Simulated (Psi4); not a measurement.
# A workflow on COF2 (SMILES O=C(F)F)

Aim: a geometry optimisation (wB97X-D/def2-SVP), then the harmonic vibrations of COF2. 

The calculation is run with Psi4 1.11.

**The experiment to reproduce.**

NIST CCCBDB quotes, for the gas: dipole moment 0.95 D.

The runs below are set against these values where they give the same quantity.

## 1. The system as given

COF2: 4 atoms, total charge 0, spin state singlet. SMILES: `O=C(F)F`. The coordinates come from a GFN2-xTB relaxation. The run starts from this shape.

Bond lengths: O1–C2 1.159 Å, C2–F3 1.317 Å, C2–F4 1.317 Å. Angles: O1–C2–F3 126.8°, O1–C2–F4 126.7°, F3–C2–F4 106.5°.

## 2. A geometry optimisation at wB97X-D/def2-SVP (density fitting) (run 1)

File job.in:

```
memory 1600 mb

molecule geom {
  0 1
  O
  C 1 r2
  F 2 r3 1 a3
  F 2 r4 1 a4 3 d4

  r2 = 1.158979
  r3 = 1.316599
  a3 = 126.78554
  r4 = 1.316841
  a4 = 126.71138
  d4 = 179.97943
  units angstrom
  symmetry c1
}

set globals {
  basis def2-SVP
  reference rks
  geom_maxiter 60
}

result, w = opt('wb97x-d', return_wfn=True)
```

Command:

```sh
psi4 job.in job.out -n 1
```

job.out:

```text
[...]
  Running in c1 symmetry.
[...]
  Nuclear repulsion =  120.047484390974404
[...]
  Multiplicity = 1
[...]
  Nalpha       = 16
  Nbeta        = 16
[...]
    Number of basis functions: 56
[...]
   @DF-RKS iter   1:  -312.53718200942427   -2.18247e-01   1.15119e-02 DIIS/ADIIS
[...]
   @DF-RKS iter   9:  -312.68842002127428   -2.84217e-13   5.12108e-09 DIIS
[...]
    Orbital Energies [Eh]
    ---------------------
    Doubly Occupied:
       1A    -24.894444     2A    -24.894347     3A    -19.307410
       4A    -10.562413     5A     -1.435943     6A     -1.358765
       7A     -1.206974     8A     -0.789121     9A     -0.724788
      10A     -0.679981    11A     -0.642601    12A     -0.576994
      13A     -0.566671    14A     -0.556445    15A     -0.490958
      16A     -0.447200
[...]
  @DF-RKS Final Energy:  -312.68842002127428
   => Energetics <=
    Nuclear Repulsion Energy =            120.2054391803809210
    One-Electron Energy =                -670.6628228609909002
    Two-Electron Energy =                 262.4257266637172847
    DFT Exchange-Correlation Energy =     -24.6566126687296503
    Empirical Dispersion Energy =          -0.0001503356519277
    VV10 Nonlocal Energy =                  0.0000000000000000
    Total Energy =                       -312.6884200212742826
[...]
 Multipole Moments:
 ------------------------------------------------------------------------------------
     Multipole            Electronic (a.u.)      Nuclear  (a.u.)        Total (a.u.)
 ------------------------------------------------------------------------------------
 L = 1.  Multiply by 2.5417464519 to convert [e a0] to [Debye]
 Dipole X            :          0.0000818           -0.0002308           -0.0001490
 Dipole Y            :         -0.0000137           -0.0000170           -0.0000307
 Dipole Z            :          1.5989956           -1.1554006            0.4435950
 Magnitude           :                                                    0.4435950
[...]
  -Total Gradient:
     Atom            X                  Y                   Z
    ------   -----------------  -----------------  -----------------
       1        0.000030356157     0.000005474459     0.000081597896
       2       -0.000076827994    -0.000009886494    -0.000022166790
       3        0.000023684450    -0.000132908131    -0.000007658492
       4        0.000023763482     0.000138861875    -0.000011478072
[...]
    Final optimized geometry and variables:
    Molecular point group: c1
    Full point group: C1
    Geometry (in Angstrom), charge = 0, multiplicity = 1:
    O
    C             1          r2
    F             2          r3      1          a3
    F             2          r4      1          a4      3          d4
    a3        =  125.9260329198
    a4        =  125.9232946617
    d4        =  179.9688778031
    r2        =    1.1708184157
    r3        =    1.3066609623
    r4        =    1.3066682697
[...]
```

On the terminal:

```text
Optimizer: Optimization complete!
```

Wall time 23 s (1 thread of Intel Xeon Platinum 8375C at 2.90GHz (Ice Lake), shared host); peak memory 0.38 GiB.

Step by step:

```tsv
step	energy from the first frame kept (eV)	largest force (eV/Å)
0	0.0000	1.7981
1	-0.0117	0.5150
2	0.1377	2.6496
3	0.0203	1.2501
4	-0.0122	0.3401
5	-0.0132	0.0073
```

After the run. Bond lengths: O1–C2 1.171 Å, C2–F3 1.307 Å, C2–F4 1.307 Å. Angles: O1–C2–F3 125.9°, O1–C2–F4 125.9°, F3–C2–F4 108.2°.

## 3. Vibrational wavenumbers at wB97X-D/def2-SVP (density fitting) (run 2)

File cf2o.xyz:

```xyz
4
CF2O
O     -1.240705    -0.156613     0.153407
C     -0.087746    -0.010980     0.010957
F      0.845023    -0.827027     0.424926
F      0.489358     0.995540    -0.590085
```

File job.py:

```python
import psi4

psi4.set_memory('1600 MB')
psi4.set_num_threads(1)
psi4.set_output_file('cf2o.out', False)

with open('cf2o.xyz') as f:
    atoms = ''.join(f.readlines()[2:])
mol = psi4.geometry('0 1\n' + atoms + 'symmetry c1')

psi4.set_options(dict(basis='def2-SVP', t=600.0, rotational_symmetry_number=1))

e, wfn = psi4.frequencies('wb97x-d', return_wfn=True)
print(f'wb97x-d energy: {e:.10f} Eh')
print('wavenumbers / cm^-1:', wfn.frequencies().np.round(1))
for k, v in sorted(psi4.core.scalar_variables().items()):
    print(f'{k:45s} {v:18.10f}')
```

Command:

```sh
python job.py
```

cf2o.out, shortened:

```text
[...]
  Running in c1 symmetry.
[...]
  Nuclear repulsion =  120.205452127991720
[...]
  Multiplicity = 1
[...]
  Nalpha       = 16
  Nbeta        = 16
[...]
    Number of basis functions: 56
[...]
   @DF-RKS iter   1:  -312.53393209947575   -2.04680e-01   1.16027e-02 DIIS/ADIIS
[...]
   @DF-RKS iter  12:  -312.68841997101276   -5.11591e-13   1.57317e-09 DIIS
[...]
  @DF-RKS Final Energy:  -312.68841997101276
   => Energetics <=
    Nuclear Repulsion Energy =            120.1943855826972651
    One-Electron Energy =                -670.6412695375510111
    Two-Electron Energy =                 262.4150597732572123
    DFT Exchange-Correlation Energy =     -24.6564453697702213
    Empirical Dispersion Energy =          -0.0001504196459679
    VV10 Nonlocal Energy =                  0.0000000000000000
    Total Energy =                       -312.6884199710127632
[...]
 Multipole Moments:
[...]
  -Total Gradient:
     Atom            X                  Y                   Z
    ------   -----------------  -----------------  -----------------
       1        0.000048707996    -0.000015238921    -0.000028901045
       2       -0.000106047023    -0.000005054435     0.000097071411
       3        0.000080444160    -0.000260556180     0.000116293083
       4        0.000016293734     0.000279920109    -0.000187106457
[...]
  ==> Harmonic Vibrational Analysis <==
[...]
  Freq [cm^-1]                 598.4972            646.8638            797.9017
[...]
  IR activ [km/mol]             5.8355              7.0455             44.2693
[...]
  Freq [cm^-1]                1012.4425           1322.3749           2060.4929
[...]
  IR activ [km/mol]            56.7076             453.0285            496.2097
[...]
  Total E_0, Enthalpy at 0 [K]                                                         -312.67375186 [Eh]
[...]
  Total H, Enthalpy at  600.00 [K]                                                     -312.66309916 [Eh]
[...]
  Total G, Gibbs energy at  600.00 [K]                                                 -312.73224133 [Eh]
[...]
```

The script printed:

```text
Warning: used thermodynamics relations inappropriate for low-frequency modes: ['598.4972']
wb97x-d energy: -312.6884200104 Eh
wavenumbers / cm^-1: [ 598.5  646.9  797.9 1012.4 1322.4 2060.5]
CURRENT ENERGY                                   -312.6884200104
CURRENT REFERENCE ENERGY                         -312.6884200104
DD SOLVATION ENERGY                                 0.0000000000
DFT FUNCTIONAL TOTAL ENERGY                      -312.6882696749
DFT TOTAL ENERGY                                 -312.6884200104
DFT VV10 ENERGY                                     0.0000000000
DFT XC ENERGY                                     -24.6566129198
DISPERSION CORRECTION ENERGY                       -0.0001503356
ENTHALPY                                         -312.6630991588
ENTHALPY CORRECTION                                 0.0253208516
FINDIF NUMBER                                      19.0000000000
GIBBS FREE ENERGY                                -312.7322413348
GIBBS FREE ENERGY CORRECTION                       -0.0438213243
GRID ELECTRONS ALPHA                               15.9999965094
GRID ELECTRONS BETA                                15.9999965094
GRID ELECTRONS TOTAL                               31.9999930189
NUCLEAR REPULSION ENERGY                          120.2054521280
ONE-ELECTRON ENERGY                              -670.6628482270
PCM POLARIZATION ENERGY                             0.0000000000
PE ENERGY                                           0.0000000000
SCF ITERATION ENERGY                             -312.6884200104
SCF ITERATIONS                                     11.0000000000
SCF TOTAL ENERGY                                 -312.6884200104
THERMAL ENERGY                                   -312.6649992451
THERMAL ENERGY CORRECTION                           0.0234207653
TWO-ELECTRON ENERGY                               262.4257393439
ZERO K ENTHALPY                                  -312.6737518621
ZPVE                                                0.0146681483
```

Wall time 70 s (1 thread of Intel Xeon Platinum 8375C at 2.90GHz (Ice Lake), shared host); peak memory 0.37 GiB.

## 4. Results

| quantity | value |
| --- | --- |
| run 1, wB97X-D/def2-SVP: total energy at the end | -312.68842 Eh |
| run 1, wB97X-D/def2-SVP: dipole moment | 1.13 D |
| run 1, wB97X-D/def2-SVP: HOMO energy | -12.17 eV |
| run 1, wB97X-D/def2-SVP: LUMO energy | 1.71 eV |
| run 1, wB97X-D/def2-SVP: HOMO–LUMO gap | 13.88 eV |
| run 1, wB97X-D/def2-SVP: dispersion energy | -0.39 kJ/mol |
| run 2, wB97X-D/def2-SVP: lowest harmonic wavenumber | 598 cm⁻¹ |
| run 2, wB97X-D/def2-SVP: highest harmonic wavenumber | 2060 cm⁻¹ |
| run 2, wB97X-D/def2-SVP: zero-point energy | 38.5 kJ/mol |

What this shows: The program (run 2, wB97X-D/def2-SVP) took a symmetry number of 1 where this shape has 2, so the entropy in its output is too high by R ln(2/1) = 1.38 cal/(mol K). The optimisation (run 1, wB97X-D/def2-SVP) took 6 steps and changed the energy by -0.013 eV. All 6 modes (run 2, wB97X-D/def2-SVP) are real, so the shape is a minimum at this level. The measured dipole moment is 0.95 D (NIST CCCBDB); the computed value is 0.18 D (19 %) too high.
